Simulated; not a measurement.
**AlP2H (quintet): correlated methods under varied settings**

What do other methods and options give for AlP2H (quintet) at this geometry, and how long do they take?

The runs use an electronic-structure code, Gaussian basis; the settings change from run to run.

28 further runs of the same task are left out: 4 for a known fault of the program, 7 that didn't finish, 17 set aside as unsound or not needed.

## 1. The geometry

The geometry is a PBE0/def2-TZVP stationary point (not a proven minimum) of the parent state, kept for this charge and spin.

4 atoms, charge 0, spin multiplicity 5.

Atoms are counted from 1 here; the program's logs count them from 0.

Bond lengths: Al1–P2 2.256 Å, Al1–P3 2.256 Å, Al1–H4 1.569 Å, P2–P3 2.130 Å. Angles: P2–Al1–P3 56.3°, P2–Al1–H4 151.8°, P3–Al1–H4 151.8°, Al1–P2–P3 61.8°, Al1–P3–P2 61.8°.

## 2. CCSD(T) on ROHF/6-31G

in.yaml reads:

```yaml
crystal:
  periodic: [false, false, false]
  atoms:
    - {symbol: Al, position_ang: [0.000000, 0.000000, 1.352626]}
    - {symbol: P, position_ang: [0.000000, 1.064756, -0.636684]}
    - {symbol: P, position_ang: [0.000000, -1.064755, -0.636684]}
    - {symbol: H, position_ang: [0.000000, 0.000000, 2.921863]}
basis:
  gaussian: {orbitals: 6-31G}
magnetization: {spin_polarized: false, initial_magnetization: 4}
correlation: {method: ccsd_t, electrons: valence}
output: {forces: true}
```

Started as:

```
dft run in.yaml --threads 1 --pin off --events-out ev --progress --plain --max-ram 2393MiB
```

The program printed, cut to the lines that bear on the results:

```text
Functional definition: HF
  name "HF"
  cite "Fock, Z. Phys. 61, 126 (1930) doi:10.1007/BF01340294"
  parent pbe
[...]
450 factors; integrals over basis functions are off by at most 1.4e-4 eV
[...]
mean field -25134.50142595 eV, -923.6758906266 hartree, gradient 2.3e-6 eV, S^2 6.000000; 21 other end points of the search recorded, 0 dependent functions left out
[...]
determinant -25134.50142595 eV, -923.6758906266 hartree, with singles and doubles -25138.12080498 eV, -923.8089003527 hartree
determinant -25133.53555015 eV, -923.6403953459 hartree, with singles and doubles -25137.58617687 eV, -923.7892531320 hartree
determinant -25133.38827615 eV, -923.6349831260 hartree, with singles and doubles -25137.20622914 eV, -923.7752903106 hartree
determinant -25132.73767366 eV, -923.6110739255 hartree, with singles and doubles -25136.14006442 eV, -923.7361094796 hartree
determinant -25132.64740430 eV, -923.6077565876 hartree, with singles and doubles -25136.94482855 eV, -923.7656840162 hartree
determinant -25132.57229041 eV, -923.6049962032 hartree, with singles and doubles -25136.32840305 eV, -923.7430307969 hartree
determinant -25132.47460245 eV, -923.6014062370 hartree, with singles and doubles -25136.48921779 eV, -923.7489406293 hartree
determinant -25132.03542075 eV, -923.5852666070 hartree, with singles and doubles -25135.59315666 eV, -923.7160109904 hartree
determinant -25131.72401669 eV, -923.5738227190 hartree, with singles and doubles -25135.96121004 eV, -923.7295367026 hartree
determinant -25131.67866454 eV, -923.5721560584 hartree, with singles and doubles -25135.25857523 eV, -923.7037153495 hartree
determinant -25131.65233134 eV, -923.5711883309 hartree, with singles and doubles -25134.96660254 eV, -923.6929855510 hartree
determinant -25134.50142595 eV, -923.6758906266 hartree, with singles and doubles -25138.12167481 eV, -923.8089323186 hartree
determinant -25133.53555015 eV, -923.6403953459 hartree, with singles and doubles -25137.58990206 eV, -923.7893900304 hartree
[...]
15 core orbitals not correlated: weight in the atoms' cores, before any rotation towards them, 1.000 or more for the frozen orbitals, at most 0.000 for the correlated occupied ones
reference -25134.50142595 eV, -923.6758906266 hartree; 9, 5 occupied and 17, 21 virtual orbitals, 450 factors
second order -2.77806357 eV of doubles, -0.09241523 eV of singles
cycle   1  -3.62025008 eV  change   -1.2e-6 eV  update   2.5e-6
[...]
cycle   6  -3.62024980 eV  change   -5.6e-8 eV  update   8.5e-8
perturbative correction -0.09529259 eV, -0.0035019380 hartree
[...]
Total energy: -25138.21696834 eV, -923.8124342910 hartree
Atom 0 at     0.000000     0.000000     1.352626 Å, force    -0.000000    -0.000000     5.169641 eV/Å
Atom 1 at     0.000000     1.064756    -0.636684 Å, force     0.000000     5.558339    -2.759423 eV/Å
Atom 2 at     0.000000    -1.064755    -0.636684 Å, force     0.000000    -5.558339    -2.759423 eV/Å
Atom 3 at     0.000000     0.000000     2.921863 Å, force     0.000000     0.000000     0.349205 eV/Å
Dipole moment:     0.000000    -0.000000    -0.350590 e Å
```

Run time: 10 s. Hardware: 1 thread of Arm Neoverse V2, shared host.

From the report: correlation -3.7155 eV; T1 0.022; largest double amplitude 0.06.

## 3. BCCD(T)/cc-pVDZ

in.yaml, as its differences from that of step 2:

```diff
@@ -8,5 +8,5 @@
 basis:
-  gaussian: {orbitals: 6-31G}
+  gaussian: {orbitals: cc-pVDZ}
 magnetization: {spin_polarized: false, initial_magnetization: 4}
-correlation: {method: ccsd_t, electrons: valence}
-output: {forces: true}
+hamiltonian: {xc: {name: PBE}}
+correlation: {method: bccd_t, electrons: valence}
```

Same command.

The program printed, cut to the lines that bear on the results:

```text
Functional definition: PBE
  name "PBE"
  cite "Perdew, Burke & Ernzerhof, Phys. Rev. Lett. 77, 3865 (1996) doi:10.1103/PhysRevLett.77.3865"
  parent pbe
[...]
608 factors; integrals over basis functions are off by at most 1.3e-3 eV
[...]
mean field -25173.16109711 eV, -925.0966073373 hartree, gradient 1.3e-6 eV, S^2 6.000000; 15 other end points of the search recorded, 0 dependent functions left out
[...]
15 core orbitals not correlated: weight in the atoms' cores, before any rotation towards them, 1.000 or more for the frozen orbitals, at most 0.000 for the correlated occupied ones
reference -25137.86922706 eV, -923.7996550347 hartree; 9, 5 occupied and 35, 39 virtual orbitals, 608 factors
second order -6.75372773 eV of doubles, -0.42076763 eV of singles
cycle   1  -7.71013997 eV  change   -5.4e-1 eV  update   7.7e-2
[...]
cycle  11  -8.00567290 eV  change   -6.1e-7 eV  update   8.1e-6
perturbative correction -0.30992023 eV, -0.0113893586 hartree
Total energy: -25146.18482020 eV, -924.1052474460 hartree
```

Wall time 24 s (1 thread of Arm Neoverse V2, shared host).

From the report: correlation -8.3156 eV; largest double amplitude 0.06.

## 4. BCCD(T) on UHF/def2-SVP

in.yaml, as its differences from that of step 3:

```diff
@@ -8,5 +8,6 @@
 basis:
-  gaussian: {orbitals: cc-pVDZ}
-magnetization: {spin_polarized: false, initial_magnetization: 4}
-hamiltonian: {xc: {name: PBE}}
-correlation: {method: bccd_t, electrons: valence}
+  gaussian: {orbitals: def2-SVP}
+magnetization: {spin_polarized: true, initial_magnetization: 4}
+correlation: {method: bccd_t, electrons: outside_noble_gas}
+scf: {lower_state_search: off}
+output: {forces: true}
```

The command is unchanged.

The program printed, cut to the lines that bear on the results:

```text
Functional definition: HF
  name "HF"
  cite "Fock, Z. Phys. 61, 126 (1930) doi:10.1007/BF01340294"
  parent pbe
[...]
526 factors; integrals over basis functions are off by at most 1.4e-3 eV
[...]
mean field -25130.61957822 eV, -923.5332353538 hartree, gradient 2.2e-6 eV, S^2 6.069065; 3 other end points of the search recorded, 0 dependent functions left out
15 core orbitals not correlated: weight in the atoms' cores, before any rotation towards them, 1.000 or more for the frozen orbitals, at most 0.000 for the correlated occupied ones
reference -25130.61957822 eV, -923.5332353538 hartree; 9, 5 occupied and 35, 39 virtual orbitals, 526 factors
second order -6.09434501 eV of doubles, -0.00000000 eV of singles
cycle   1  -6.87029034 eV  change   -7.8e-1 eV  update   8.2e-2
[...]
cycle  16  -7.21241149 eV  change   -1.4e-7 eV  update   1.7e-7
perturbative correction -0.30462709 eV, -0.0111948392 hartree
[...]
Total energy: -25138.13661680 eV, -923.8094814265 hartree
Atom 0 at     0.000000     0.000000     1.352626 Å, force    -0.000000    -0.000000     3.795951 eV/Å
Atom 1 at     0.000000     1.064756    -0.636684 Å, force     0.000000     2.639504    -1.841805 eV/Å
Atom 2 at     0.000000    -1.064755    -0.636684 Å, force     0.000000    -2.639504    -1.841805 eV/Å
Atom 3 at     0.000000     0.000000     2.921863 Å, force    -0.000000     0.000000    -0.112342 eV/Å
Dipole moment:     0.000000    -0.000000    -0.379916 e Å
Checks for a lower state left out: starts, cluster_reference, orbital_swaps, neighbouring_geometries, increment
```

Wall time 8.5 s (1 thread of Arm Neoverse V2, shared host); peak memory 0.25 GiB.

From the report: ⟨S²⟩ of the determinant 6.069 (pure quintet: 6.00); correlation -7.5170 eV; largest double amplitude 0.06.

## 5. CCSD(T) on ROHF/cc-pVDZ

in.yaml reads:

```yaml
crystal:
  periodic: [false, false, false]
  atoms:
    - {symbol: Al, position_ang: [0.000000, 0.000000, 1.352626]}
    - {symbol: P, position_ang: [0.000000, 1.064756, -0.636684]}
    - {symbol: P, position_ang: [0.000000, -1.064755, -0.636684]}
    - {symbol: H, position_ang: [0.000000, 0.000000, 2.921863]}
basis:
  gaussian: {orbitals: cc-pVDZ}
magnetization: {spin_polarized: false, initial_magnetization: 4}
correlation: {method: ccsd_t, electrons: outside_noble_gas, diis_vectors: 4}
scf: {omitted_lower_state_checks: [cluster_reference]}
```

Launched as before.

The program printed, cut to the lines that bear on the results:

```text
Functional definition: HF
  name "HF"
  cite "Fock, Z. Phys. 61, 126 (1930) doi:10.1007/BF01340294"
  parent pbe
[...]
608 factors; integrals over basis functions are off by at most 1.3e-3 eV
[...]
mean field -25138.37312921 eV, -923.8181730973 hartree, gradient 2.2e-6 eV, S^2 6.000000; 17 other end points of the search recorded, 0 dependent functions left out
15 core orbitals not correlated: weight in the atoms' cores, before any rotation towards them, 1.000 or more for the frozen orbitals, at most 0.000 for the correlated occupied ones
reference -25138.37312921 eV, -923.8181730973 hartree; 9, 5 occupied and 35, 39 virtual orbitals, 608 factors
second order -6.48239420 eV of doubles, -0.18888645 eV of singles
cycle   1  -7.36999082 eV  change   -6.9e-1 eV  update   7.9e-2
[...]
cycle  19  -7.70744136 eV  change    9.2e-6 eV  update   1.6e-5
perturbative correction -0.30929175 eV, -0.0113662620 hartree
Total energy: -25146.38986232 eV, -924.1127826049 hartree
Checks for a lower state left out: cluster_reference
```

Wall time 7 s (1 thread of Arm Neoverse V2, shared host).

From the report: correlation -8.0167 eV; T1 0.030; largest double amplitude 0.06.

## 6. BCCD/cc-pVDZ

in.yaml, as its differences from that of step 5:

```diff
@@ -10,3 +10,5 @@
 magnetization: {spin_polarized: false, initial_magnetization: 4}
-correlation: {method: ccsd_t, electrons: outside_noble_gas, diis_vectors: 4}
-scf: {omitted_lower_state_checks: [cluster_reference]}
+hamiltonian: {xc: {name: B3LYP}}
+correlation: {method: bccd, electrons: outside_noble_gas}
+scf: {lower_state_search: full}
+output: {forces: true}
```

The command is unchanged.

The program printed, cut to the lines that bear on the results:

```text
Functional definition: B3LYP
  name "B3LYP"
  cite "Stephens, Devlin, Chabalowski & Frisch, J. Phys. Chem. 98, 11623 (1994) doi:10.1021/j100096a001"
  cite "Becke, Phys. Rev. A 38, 3098 (1988) doi:10.1103/PhysRevA.38.3098"
  cite "Lee, Yang & Parr, Phys. Rev. B 37, 785 (1988) doi:10.1103/PhysRevB.37.785"
  cite "Vosko, Wilk & Nusair, Can. J. Phys. 58, 1200 (1980) doi:10.1139/p80-159"
[...]
608 factors; integrals over basis functions are off by at most 1.3e-3 eV
[...]
mean field -25186.67132626 eV, -925.5930991011 hartree, gradient 1.2e-6 eV, S^2 6.000000; 16 other end points of the search recorded, 0 dependent functions left out
[...]
15 core orbitals not correlated: weight in the atoms' cores, before any rotation towards them, 1.000 or more for the frozen orbitals, at most 0.000 for the correlated occupied ones
reference -25138.02411226 eV, -923.8053469608 hartree; 9, 5 occupied and 35, 39 virtual orbitals, 608 factors
second order -6.69741442 eV of doubles, -0.35883122 eV of singles
cycle   1  -7.62126347 eV  change   -5.7e-1 eV  update   7.6e-2
[...]
cycle  15  -7.91593223 eV  change    7.4e-8 eV  update   2.3e-7
[...]
Total energy: -25145.94004449 eV, -924.0962521045 hartree
Atom 0 at     0.000000     0.000000     1.352626 Å, force    -0.000000     0.000000     4.270227 eV/Å
Atom 1 at     0.000000     1.064756    -0.636684 Å, force     0.000000     2.950913    -2.129933 eV/Å
Atom 2 at     0.000000    -1.064755    -0.636684 Å, force     0.000000    -2.950913    -2.129933 eV/Å
Atom 3 at     0.000000     0.000000     2.921863 Å, force     0.000000    -0.000000    -0.010362 eV/Å
Dipole moment:    -0.000000     0.000000    -0.373097 e Å
```

Wall time 32 s (1 thread of Arm Neoverse V2, shared host); peak memory 0.25 GiB.

From the report: correlation -7.9159 eV; largest double amplitude 0.06.

## 7. All runs side by side

Where basis and cores are those of an earlier UCCSDT(Q)/cc-pVDZ run (-25146.4655 eV), and the state is the same kind, the miss against it is given.

```csv
level,correlated,functions,energy (eV),from UCCSDT(Q) (meV),time
CCSD(T) on ROHF/6-31G,valence,41,-25138.2170,,10 s
BCCD(T)/cc-pVDZ (on PBE orbitals),valence,59,-25146.1848,280.6,24 s
BCCD(T) on UHF/def2-SVP,outside noble gas,59,-25138.1366,,8.5 s
CCSD(T) on ROHF/cc-pVDZ,outside noble gas,59,-25146.3899,75.6,7 s
BCCD/cc-pVDZ (on B3LYP orbitals),outside noble gas,59,-25145.9400,525.4,32 s
```

## 8. Results

```
quantity                                   value
    runs                                       5
quickest            CCSD(T) on ROHF/cc-pVDZ, 7 s
 slowest  BCCD/cc-pVDZ (on B3LYP orbitals), 32 s
```

**Reading.** Total energies in different bases, with other cores or another treatment of relativity can't be set against each other. BCCD/cc-pVDZ (on B3LYP orbitals) took 5 times as long as CCSD(T) on ROHF/cc-pVDZ; the jobs differ in more than the method. Among the correlated runs with a miss given, it spans +76 to +525 meV. Cores frozen from Kohn-Sham orbitals shift the total energy.
